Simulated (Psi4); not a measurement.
# C2H4Cl2 (SMILES CC(Cl)Cl) at B3LYP/cc-pVDZ

Aim: the energy change on altering one bond length of C2H4Cl2 at B3LYP/cc-pVDZ, from 2 runs. 

The results are computed with Psi4 1.11.

2 further runs of the same task are left out: 2 set aside as unsound or not needed.

**Measured values to compare with.**

From NIST CCCBDB, for the gas: dipole moment 2.06 D.

The runs below are set against these values where they give the same quantity.

**1. The structure to begin with**

C2H4Cl2 has 8 atoms, charge 0, and is taken as a singlet. As SMILES, `CC(Cl)Cl`. Geometry: relaxed at PBE0-D4/def2-TZVP.

Bond lengths: C1–C2 1.504 Å, C2–Cl3 1.777 Å, C2–Cl4 1.777 Å, C1–H5 1.090 Å, C1–H6 1.091 Å, C1–H7 1.091 Å, C2–H8 1.087 Å. Some angles: C1–C2–Cl3 110.8°, C1–C2–Cl4 110.8°, Cl3–C2–Cl4 110.4°, C1–C2–H8 112.5°, Cl3–C2–H8 106.0°, Cl4–C2–H8 106.0°, C2–C1–H5 110.4°, C2–C1–H6 109.6°, C2–C1–H7 109.6°, H5–C1–H6 109.0°.

**2. The energy at B3LYP/cc-pVDZ**

Input file job.in:

```
memory 2200 mb

molecule m {
  0 1
  C      0.213020     0.798120    -0.002120
  C     -0.185930    -0.645420     0.131760
  Cl     1.107800    -1.715690    -0.450970
  Cl    -1.697540    -0.967710    -0.745710
  H      0.389570     1.047800    -1.048450
  H     -0.583060     1.435840     0.385990
  H      1.127130     0.979860     0.565730
  H     -0.370980    -0.932790     1.163760
  units angstrom
  symmetry c1
  no_reorient
  no_com
}

set globals {
  puream true
  e_convergence 1e-09
  d_convergence 1e-08
  scf_type pk
  dft_radial_points 99
  dft_spherical_points 590
}

result, w = energy("b3lyp/cc-pVDZ", return_wfn=True)
oeprop(w, "LOWDIN_CHARGES", "DIPOLE", "MULLIKEN_CHARGES", title="B3LYP")
```

Launch:

```sh
$ psi4 job.in job.out -n 1
```

job.out:

```text
[...]
  Running in c1 symmetry.
[...]
  Nuclear repulsion =  209.822857765772625
[...]
  Multiplicity = 1
[...]
  Nalpha       = 25
  Nbeta        = 25
[...]
    Number of basis functions: 84
[...]
   @RKS iter   1:  -998.86481763616268   -1.46235e-02   7.18512e-03 ADIIS/DIIS
[...]
   @RKS iter  11:  -999.05957887636851   -1.59162e-12   2.11627e-09 DIIS
[...]
    Orbital Energies [Eh]
    ---------------------
    Doubly Occupied:
       1A   -101.542248     2A   -101.542247     3A    -10.306606
       4A    -10.208042     5A     -9.461594     6A     -9.461548
       7A     -7.224242     8A     -7.224241     9A     -7.214231
      10A     -7.214230    11A     -7.213960    12A     -7.213959
      13A     -0.912246    14A     -0.823078    15A     -0.751743
      16A     -0.617985    17A     -0.496647    18A     -0.473046
      19A     -0.445047    20A     -0.398250    21A     -0.396713
      22A     -0.327554    23A     -0.319660    24A     -0.302695
      25A     -0.300770
[...]
  @RKS Final Energy:  -999.05957887636851
   => Energetics <=
    Nuclear Repulsion Energy =            209.8228577657726248
    One-Electron Energy =               -1793.4428435881673067
    Two-Electron Energy =                 640.0919329522806720
    DFT Exchange-Correlation Energy =     -55.5315260062544809
    Empirical Dispersion Energy =           0.0000000000000000
    VV10 Nonlocal Energy =                  0.0000000000000000
    Total Energy =                       -999.0595788763685050
[...]
 Multipole Moments:
 ------------------------------------------------------------------------------------
     Multipole            Electronic (a.u.)      Nuclear  (a.u.)        Total (a.u.)
 ------------------------------------------------------------------------------------
 L = 1.  Multiply by 2.5417464519 to convert [e a0] to [Debye]
 Dipole X            :         17.6851733          -17.5751711            0.1100023
 Dipole Y            :         80.3013243          -79.6914326            0.6098917
 Dipole Z            :         35.4582328          -34.9574578            0.5007750
 Magnitude           :                                                    0.7967710
[...]
  Mulliken Charges: (a.u.)
   Center  Symbol    Alpha    Beta     Spin     Total
       1     C     2.96584  2.96584  0.00000  0.06832
       2     C     3.07825  3.07825  0.00000 -0.15651
       3    CL     8.53463  8.53463  0.00000 -0.06926
       4    CL     8.53463  8.53463  0.00000 -0.06927
       5     H     0.47598  0.47598  0.00000  0.04805
       6     H     0.47966  0.47966  0.00000  0.04069
       7     H     0.47966  0.47966  0.00000  0.04069
       8     H     0.45135  0.45135  0.00000  0.09730
   Total alpha = 25.00000, Total beta = 25.00000, Total charge =  0.00000
[...]
```

It took 28 s on 1 thread of Intel Xeon Platinum 8259CL at 2.50GHz (Skylake/Cascade Lake), shared host; peak memory 1.4 GiB.

**3. The distorted shape: energy and gradient at B3LYP/cc-pVDZ**

Input file c2h4cl2.inp:

```
memory 2.2 GB

molecule {
  0 1
  C     -0.061233     0.743594    -0.172487
  C     -0.460183    -0.699946    -0.038607
  Cl     0.833547    -1.770216    -0.621337
  Cl    -1.971793    -1.022236    -0.916077
  H      0.115317     0.993274    -1.218817
  H     -0.857313     1.381314     0.215623
  H      1.127130     0.979860     0.565730
  H     -0.645233    -0.987316     0.993393
  symmetry c1
}

set {
  puream               true
  e_convergence        1e-09
  d_convergence        1e-08
  scf_type             pk
  dft_radial_points    99
  dft_spherical_points 590
}

gradient("b3lyp/cc-pVDZ")
```

Launch:

```sh
$ psi4 -n 1 c2h4cl2.inp c2h4cl2.out
```

c2h4cl2.out, cut to the lines that bear on the results:

```text
[...]
  Running in c1 symmetry.
[...]
  Nuclear repulsion =  208.578581103284478
[...]
  Multiplicity = 1
[...]
  Nalpha       = 25
  Nbeta        = 25
[...]
    Number of basis functions: 84
[...]
   @RKS iter   1:  -998.82579378145545   -7.65019e-02   7.07847e-03 ADIIS/DIIS
[...]
   @RKS iter  12:  -999.02447824360024    2.27374e-13   1.39192e-09 DIIS
[...]
  @RKS Final Energy:  -999.02447824360024
   => Energetics <=
    Nuclear Repulsion Energy =            208.5785811032844776
    One-Electron Energy =               -1790.9260366692549269
    Two-Electron Energy =                 638.7809454195069065
    DFT Exchange-Correlation Energy =     -55.4579680971367068
    Empirical Dispersion Energy =           0.0000000000000000
    VV10 Nonlocal Energy =                  0.0000000000000000
    Total Energy =                       -999.0244782436002424
[...]
 Multipole Moments:
 ------------------------------------------------------------------------------------
     Multipole            Electronic (a.u.)      Nuclear  (a.u.)        Total (a.u.)
 ------------------------------------------------------------------------------------
 L = 1.  Multiply by 2.5417464519 to convert [e a0] to [Debye]
 Dipole X            :         -1.6764240            1.7055116            0.0290877
 Dipole Y            :         -6.0630262            6.6311676            0.5681414
 Dipole Z            :         -2.5679868            3.0202897            0.4523028
 Magnitude           :                                                    0.7267796
[...]
  -Total Gradient:
     Atom            X                  Y                   Z
    ------   -----------------  -----------------  -----------------
       1       -0.064253641539    -0.012835163220    -0.041279875486
       2       -0.007959980346    -0.004889951970    -0.009121315269
       3       -0.010672475101     0.009734969185     0.004524686512
       4        0.013505536114     0.000945436457     0.007366552705
       5       -0.006093229283    -0.002850250697     0.004185561336
       6        0.000597880287    -0.005370398365    -0.005464248302
       7        0.073630355381     0.014027444873     0.045500904671
       8        0.001254451065     0.001245322618    -0.005704570594
[...]
```

It took 69 s on 1 thread of Intel Xeon Platinum 8259CL at 2.50GHz (Skylake/Cascade Lake), shared host; peak memory 1.4 GiB.

**4. Summary of results**

At B3LYP/cc-pVDZ:

```
                                                         quantity          value
                                        first shape: total energy  -999.05958 Eh
                                       first shape: dipole moment         2.03 D
                                         first shape: HOMO energy       -8.18 eV
                                         first shape: LUMO energy        0.13 eV
                                       first shape: HOMO–LUMO gap        8.32 eV
                                    distorted shape: total energy  -999.02448 Eh
                                   distorted shape: dipole moment         1.85 D
                                     distorted shape: HOMO energy       -8.19 eV
                                     distorted shape: LUMO energy        0.08 eV
                                   distorted shape: HOMO–LUMO gap        8.27 eV
                        distorted shape: largest force on an atom     4.509 eV/Å
energy change with the C1–H7 bond stretched from 1.091 to 1.419 Å       0.955 eV
```

**Reading.** With the C1–H7 bond stretched from 1.091 to 1.419 Å the energy rises by 0.96 eV (92.2 kJ/mol). The first shape isn't relaxed at this level, so the change isn't measured from a minimum. Experiment gives 2.06 D for the dipole moment (NIST CCCBDB), so the computed value is 0.03 D (1.7 %) too low.
